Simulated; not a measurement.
# LiMgH (triplet): correlated methods under varied settings at scale of all distances = 2.443

What do other methods and options give for LiMgH (triplet) at this geometry, and how long do they take?

Computed with an electronic-structure code, Gaussian basis. Level: the settings change from run to run.

28 further runs of the same task are left out: 16 for a known fault of the program, 10 that didn't finish, 2 set aside as unsound or not needed. Runs told in other sessions of the task aren't counted.

**1. The system**

The geometry derives from a PBE0/def2-TZVP stationary point (not a proven minimum). All distances are scaled together.

3 atoms, charge 0, spin multiplicity 3.

Atoms are counted from 1 here; the program's logs count them from 0.

No contacts short enough for the rule that draws bonds.

**2. BCCD(T) on UHF/aug-cc-pVDZ**

Input file in.yaml:

```yaml
crystal:
  periodic: [false, false, false]
  atoms:
    - {symbol: Li, position_ang: [0.000000, -0.335418, 5.339510]}
    - {symbol: Mg, position_ang: [0.000000, -0.008554, -1.608859]}
    - {symbol: H, position_ang: [0.000000, 2.516062, 2.025688]}
basis:
  gaussian: {orbitals: aug-cc-pVDZ}
magnetization: {spin_polarized: true, initial_magnetization: 2}
correlation: {method: bccd_t, electrons: outside_noble_gas}
```

On the command line:

```sh
$ dft run in.yaml --threads 1 --pin off --events-out ev --progress --plain --max-ram 2393MiB
```

Output, shortened:

```text
Functional definition: HF
  name "HF"
  cite "Fock, Z. Phys. 61, 126 (1930) doi:10.1007/BF01340294"
  parent pbe
[...]
544 factors; integrals over basis functions are off by at most 6.3e-4 eV
[...]
mean field -5647.43641208 eV, -207.5394601742 hartree, gradient 1.7e-6 eV, S^2 2.001948; 9 other end points of the search recorded, 0 dependent functions left out
determinant -5647.43641208 eV, -207.5394601742 hartree, with singles and doubles -5648.35430071 eV, -207.5731919591 hartree
determinant -5645.61084688 eV, -207.4723718903 hartree, with singles and doubles -5646.53531454 eV, -207.5063454501 hartree
determinant -5644.33464079 eV, -207.4254721817 hartree, with singles and doubles -5645.56038870 eV, -207.4705175866 hartree
determinant -5644.32660598 eV, -207.4251769078 hartree, with singles and doubles -5645.62979209 eV, -207.4730681141 hartree
6 core orbitals not correlated: weight in the atoms' cores, before any rotation towards them, 1.000 or more for the frozen orbitals, at most 0.000 for the correlated occupied ones
reference -5647.43641208 eV, -207.5394601742 hartree; 3, 1 occupied and 50, 52 virtual orbitals, 544 factors
second order -0.60173849 eV of doubles, -0.00000000 eV of singles
cycle   1  -0.90833642 eV  change   -1.6e-2 eV  update   1.7e-2
[...]
cycle  14  -0.91390301 eV  change    2.4e-6 eV  update   3.2e-6
perturbative correction -0.00124197 eV, -0.0000456414 hartree
Total energy: -5648.35155706 eV, -207.5730911319 hartree
```

It took 2.8 s on 1 thread of Arm Neoverse V2, shared host.

From the report: ⟨S²⟩ of the determinant 2.002 (pure triplet: 2.00); correlation -0.9151 eV; largest double amplitude 0.09.

**3. MP2 on ROHF/def2-SVP**

Input file in.yaml:

```yaml
crystal:
  periodic: [false, false, false]
  atoms:
    - {symbol: Li, position_ang: [0.000000, -0.335418, 5.339510]}
    - {symbol: Mg, position_ang: [0.000000, -0.008554, -1.608859]}
    - {symbol: H, position_ang: [0.000000, 2.516062, 2.025688]}
basis:
  gaussian: {orbitals: def2-SVP}
magnetization: {spin_polarized: false, initial_magnetization: 2}
correlation: {method: mp2, electrons: all}
accuracy: high
output: {forces: true}
```

Launched as before.

Output, shortened:

```text
Functional definition: HF
  name "HF"
  cite "Fock, Z. Phys. 61, 126 (1930) doi:10.1007/BF01340294"
  parent pbe
[...]
586 factors; integrals over basis functions are off by at most 3.2e-9 eV
[...]
mean field -5645.23118899 eV, -207.4584197204 hartree, gradient 7.7e-9 eV, S^2 2.000000; 0 other end points of the search recorded, 0 dependent functions left out
[...]
reference -5645.23118899 eV, -207.4584197204 hartree; 9, 7 occupied and 23, 25 virtual orbitals, 586 factors
second order -0.78487126 eV of doubles, -0.00037924 eV of singles
[...]
Total energy: -5646.01643950 eV, -207.4872771441 hartree
Atom 0 at     0.000000    -0.335418     5.339510 Å, force    -0.000000    -0.018403     0.018274 eV/Å
Atom 1 at     0.000000    -0.008554    -1.608859 Å, force    -0.000000    -0.001584     0.001235 eV/Å
Atom 2 at     0.000000     2.516062     2.025688 Å, force     0.000000     0.019987    -0.019509 eV/Å
Dipole moment:    -0.000000     0.025726    -0.030736 e Å
```

Wall time 0.55 s (1 thread of Arm Neoverse V2, shared host).

**4. MP2 on UHF/def2-mTZVP**

Input file in.yaml:

```yaml
crystal:
  periodic: [false, false, false]
  atoms:
    - {symbol: Li, position_ang: [0.000000, -0.335418, 5.339510]}
    - {symbol: Mg, position_ang: [0.000000, -0.008554, -1.608859]}
    - {symbol: H, position_ang: [0.000000, 2.516062, 2.025688]}
basis:
  gaussian: {orbitals: def2-mTZVP}
magnetization: {spin_polarized: true, initial_magnetization: 2}
correlation: {method: mp2, electrons: outside_noble_gas}
scf: {lower_state_search: off}
```

Same command.

Output, shortened:

```text
Functional definition: HF
  name "HF"
  cite "Fock, Z. Phys. 61, 126 (1930) doi:10.1007/BF01340294"
  parent pbe
[...]
286 factors; integrals over basis functions are off by at most 2.3e-4 eV
[...]
mean field -5647.40657434 eV, -207.5383636574 hartree, gradient 2.0e-6 eV, S^2 2.000108; 0 other end points of the search recorded, 0 dependent functions left out
6 core orbitals not correlated: weight in the atoms' cores, before any rotation towards them, 1.000 or more for the frozen orbitals, at most 0.000 for the correlated occupied ones
reference -5647.40657434 eV, -207.5383636574 hartree; 3, 1 occupied and 16, 18 virtual orbitals, 286 factors
second order -0.40873958 eV of doubles, -0.00000000 eV of singles
Total energy: -5647.81531392 eV, -207.5533845598 hartree
Checks for a lower state left out: stability, starts, cluster_reference, orbital_swaps, neighbouring_geometries, increment
```

Run time: 0.09 s. Hardware: 1 thread of Arm Neoverse V2, shared host.

From the report: ⟨S²⟩ of the determinant 2.000 (pure triplet: 2.00).

**5. CASSCF(4,4)/def2-SVPD**

Input file in.yaml:

```yaml
crystal:
  periodic: [false, false, false]
  atoms:
    - {symbol: Li, position_ang: [0.000000, -0.335418, 5.339510]}
    - {symbol: Mg, position_ang: [0.000000, -0.008554, -1.608859]}
    - {symbol: H, position_ang: [0.000000, 2.516062, 2.025688]}
basis:
  gaussian: {orbitals: def2-SVPD}
magnetization: {spin_polarized: false, initial_magnetization: 2}
correlation: {active_space: {window: {electrons: 4, orbitals: 4}, states: [{multiplicity: 3, weights: [1, 1, 0.5, 1]}], root: 1}}
```

The command is unchanged.

Output:

```text
Functional definition: HF
  name "HF"
  cite "Fock, Z. Phys. 61, 126 (1930) doi:10.1007/BF01340294"
  parent pbe
  exchange = exact_x
  correlation = 0
705 factors; integrals over basis functions are off by at most 1.6e-7 eV
mean field evaluation 1: about -5644.3684 eV, gradient 4.3e0 eV
mean field evaluation 2: about -5644.3685 eV, gradient 4.3e0 eV
mean field evaluation 4: about -5645.1679 eV, gradient 1.6e0 eV
mean field evaluation 8: about -5645.2335 eV, gradient 1.5e-1 eV
mean field evaluation 16: about -5641.3745 eV, gradient 3.1e0 eV
mean field evaluation 32: about -5641.6591 eV, gradient 5.7e-6 eV
mean field -5645.23384193 eV, -207.4585172139 hartree, gradient 1.1e-6 eV, S^2 2.000000; 5 other end points of the search recorded, 0 dependent functions left out
reference -5645.23384193 eV, -207.4585172139 hartree; 9, 7 occupied and 32, 34 virtual orbitals, 705 factors
state -5645.42381543 eV, -207.4654986114 hartree
state -5643.37506348 eV, -207.3902083660 hartree
state -5643.26194824 eV, -207.3860514574 hartree
state -5641.10971631 eV, -207.3069583930 hartree
Total energy: -5643.37506348 eV, -207.3902083660 hartree
```

It took 2 s on 1 thread of Arm Neoverse V2, shared host.

From the report: 36 determinants; active occupations (of the averaged states) 1.55, 1.03, 0.71, 0.71.

**6. CCSD/6-31G***

Input file in.yaml:

```yaml
crystal:
  periodic: [false, false, false]
  atoms:
    - {symbol: Li, position_ang: [0.000000, -0.335418, 5.339510]}
    - {symbol: Mg, position_ang: [0.000000, -0.008554, -1.608859]}
    - {symbol: H, position_ang: [0.000000, 2.516062, 2.025688]}
basis:
  gaussian: {orbitals: "6-31G*"}
magnetization: {spin_polarized: false, initial_magnetization: 2}
hamiltonian: {xc: {name: r2SCAN}}
correlation: {method: ccsd, electrons: valence}
```

Same command.

Output, shortened:

```text
Functional definition: r2SCAN
  name "r2SCAN"
  cite "Furness, Kaplan, Ning, Perdew & Sun, J. Phys. Chem. Lett. 11, 8208 (2020) doi:10.1021/acs.jpclett.0c02405"
  cite "Furness, Kaplan, Ning, Perdew & Sun, J. Phys. Chem. Lett. 11, 9248 (2020) doi:10.1021/acs.jpclett.0c03077"
  parent r2scan
[...]
312 factors; integrals over basis functions are off by at most 3.0e-4 eV
[...]
mean field -5659.91945356 eV, -207.9982034870 hartree, gradient 4.5e-6 eV, S^2 2.000000; 0 other end points of the search recorded, 0 dependent functions left out
[...]
1 core orbitals not correlated: weight in the atoms' cores, before any rotation towards them, 1.000 or more for the frozen orbitals, at most 0.000 for the correlated occupied ones
reference -5646.96884177 eV, -207.5222772820 hartree; 8, 6 occupied and 27, 29 virtual orbitals, 312 factors
second order -0.82081295 eV of doubles, -0.05825471 eV of singles
cycle   1  -1.03877345 eV  change   -1.6e-1 eV  update   6.2e-2
[...]
cycle  11  -1.17092779 eV  change    4.5e-6 eV  update   1.7e-5
Total energy: -5648.13976955 eV, -207.5653080844 hartree
```

Run time: 3.4 s. Hardware: 1 thread of Arm Neoverse V2, shared host.

From the report: correlation -1.1709 eV; T1 0.011; largest double amplitude 0.11. The orbitals are Kohn-Sham ones, so correlation energy and T1 don't compare with those on Hartree-Fock orbitals.

**7. CCSD on ROHF/pcseg-2**

Edit in.yaml of step 6 so:

```diff
@@ -7,5 +7,5 @@
 basis:
-  gaussian: {orbitals: "6-31G*"}
+  gaussian: {orbitals: pcseg-2}
 magnetization: {spin_polarized: false, initial_magnetization: 2}
-hamiltonian: {xc: {name: r2SCAN}}
-correlation: {method: ccsd, electrons: valence}
+correlation: {method: ccsd, electrons: outside_noble_gas}
+output: {forces: true}
```

Launched as before.

Output, shortened:

```text
Functional definition: HF
  name "HF"
  cite "Fock, Z. Phys. 61, 126 (1930) doi:10.1007/BF01340294"
  parent pbe
[...]
393 factors; integrals over basis functions are off by at most 1.4e-3 eV
[...]
mean field -5647.28081423 eV, -207.5337420586 hartree, gradient 1.3e-6 eV, S^2 2.000000; 9 other end points of the search recorded, 0 dependent functions left out
[...]
determinant -5647.28081423 eV, -207.5337420586 hartree, with singles and doubles -5648.18934626 eV, -207.5671299949 hartree
determinant -5645.41555863 eV, -207.4651951795 hartree, with singles and doubles -5646.32181218 eV, -207.4984993833 hartree
determinant -5645.33128869 eV, -207.4620983165 hartree, with singles and doubles -5646.24131265 eV, -207.4955410801 hartree
determinant -5643.89462759 eV, -207.4093019948 hartree, with singles and doubles -5645.66122199 eV, -207.4742231415 hartree
[...]
determinant -5643.89462759 eV, -207.4093019948 hartree, with singles and doubles -5645.65912843 eV, -207.4741462047 hartree
6 core orbitals not correlated: weight in the atoms' cores, before any rotation towards them, 1.000 or more for the frozen orbitals, at most 0.000 for the correlated occupied ones
reference -5647.28081423 eV, -207.5337420586 hartree; 3, 1 occupied and 39, 41 virtual orbitals, 393 factors
second order -0.56759419 eV of doubles, -0.00038968 eV of singles
cycle   1  -0.89892600 eV  change    8.3e-5 eV  update   3.2e-4
[...]
cycle  10  -0.89890565 eV  change   -7.3e-7 eV  update   7.6e-7
[...]
Total energy: -5648.17971988 eV, -207.5667762318 hartree
Atom 0 at     0.000000    -0.335418     5.339510 Å, force     0.000000    -0.016329     0.015675 eV/Å
Atom 1 at     0.000000    -0.008554    -1.608859 Å, force    -0.000000    -0.000458     0.003070 eV/Å
Atom 2 at     0.000000     2.516062     2.025688 Å, force     0.000000     0.016787    -0.018745 eV/Å
Dipole moment:    -0.000000     0.028175    -0.035745 e Å
```

Run time: 3.4 s. Hardware: 1 thread of Arm Neoverse V2, shared host.

From the report: correlation -0.8989 eV; T1 0.009; largest double amplitude 0.13.

**8. The runs in one table**

```csv
level,correlated,functions,energy (eV),time
BCCD(T) on UHF/aug-cc-pVDZ,outside noble gas,59,-5648.3516,2.8 s
MP2 on ROHF/def2-SVP,all,32,-5646.0164,0.55 s
MP2 on UHF/def2-mTZVP,outside noble gas,25,-5647.8153,0.09 s
"CASSCF(4,4)/def2-SVPD (excited root 1 of an average)",,41,-5643.3751,2 s
CCSD/6-31G* (on r2SCAN orbitals),valence,36,-5648.1398,3.4 s
CCSD on ROHF/pcseg-2,outside noble gas,48,-5648.1797,3.4 s
```

**9. Outcome**

| quantity | value |
| --- | --- |
| runs | 6 |
| quickest | MP2 on UHF/def2-mTZVP, 0.09 s |
| slowest | CCSD/6-31G* (on r2SCAN orbitals), 3.4 s |

**Reading.** Total energies in different bases, with other cores or another treatment of relativity can't be set against each other. CCSD/6-31G* (on r2SCAN orbitals) took 38 times as long as MP2 on UHF/def2-mTZVP; the jobs differ in more than the method.
